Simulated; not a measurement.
# ZrAl3: computed property card

ZrAl₃:
```
ZrAl3
1.0
   -1.99279     1.99279     8.58752
    1.99279    -1.99279     8.58752
    1.99279     1.99279    -8.58752
Zr Al
2 6
Cartesian
  0.00000   0.00000   2.03977
  0.00000   0.00000  15.13527
  1.99279   0.00000   0.00000
  0.00000   1.99279   0.00000
  1.99279   0.00000   4.29376
  0.00000   1.99279   4.29376
  0.00000   0.00000   6.43428
  0.00000   0.00000  10.74076
```

Space group I4/mmm (No. 139); conventional cell a = 3.9856 Å, b = 3.9856 Å, c = 17.1750 Å, α = 90.00°, β = 90.00°, γ = 90.00°.

Method: plane-wave PAW PBEsol. Geometry: relaxed at this level of theory. Other levels are named where they apply.

### Cell and energy

| Property | Value |
|---|---|
| Volume per atom | 17.05 Å³ |
| Density | 4.19 g/cm³ |
| Formation energy from the elements (no fitted shifts) | -0.50 eV/atom |

### Electronic structure

| Property | Result |
|---|---|
| Electronic character | metallic (no gap) |
| Density of states at the Fermi level | 0.26 states/eV per atom (mean over ±0.08 eV) |
| Gap with spin–orbit coupling | none (metallic) |

### Mechanics

| Quantity | Value |
|---|---|
| Bulk modulus (Birch–Murnaghan fit) | 108 GPa |
| Pressure derivative B′ | 4.0 |

### Phonons

| Item | Value |
|---|---|
| Highest zone-centre frequency | 338 cm⁻¹ |
| Zone-centre stability | no imaginary mode at Γ |

Measured values beside these (the calculation is for a static lattice, so differences also hold thermal and zero-point effects unless the basis says static lattice):

| quantity | measured | PBEsol | basis and source |
|---|---|---|---|
| ΔH_f (eV/atom) | -0.50 | -0.50 | room temperature; 298 K; as given in Amanda Wang, Ryan Kingsbury, Matthew McDermott et al., Scientific Reports (2021), doi:10.1038/s41598-021-94550-5 |

The first step of the workflow began from a Materials Project structure, measured or hypothetical; the Crystallography Open Database files this formula in space group No. 139, but the cells were not matched. Whether it is the stable phase at ambient conditions was not checked. Symmetry was held in the PBEsol relaxation. The run is not spin-polarised. As this level gives no gap, phonon frequencies hold no LO–TO term and depend on the k-mesh and smearing (Fermi–Dirac, 0.1 eV here). Axis ratios of metals converge slowly with the k-mesh, so a and c are less sure than the volume. The references are the lowest solids computed at this level, not always the standard phases. Spin–orbit coupling is left out wherever it is not named.

Potentials: the earlier of the program's two PAW sets. The files were generated under PBE; for other functionals the program regenerates the frozen cores, and for LDA and PBEsol the local potential too.
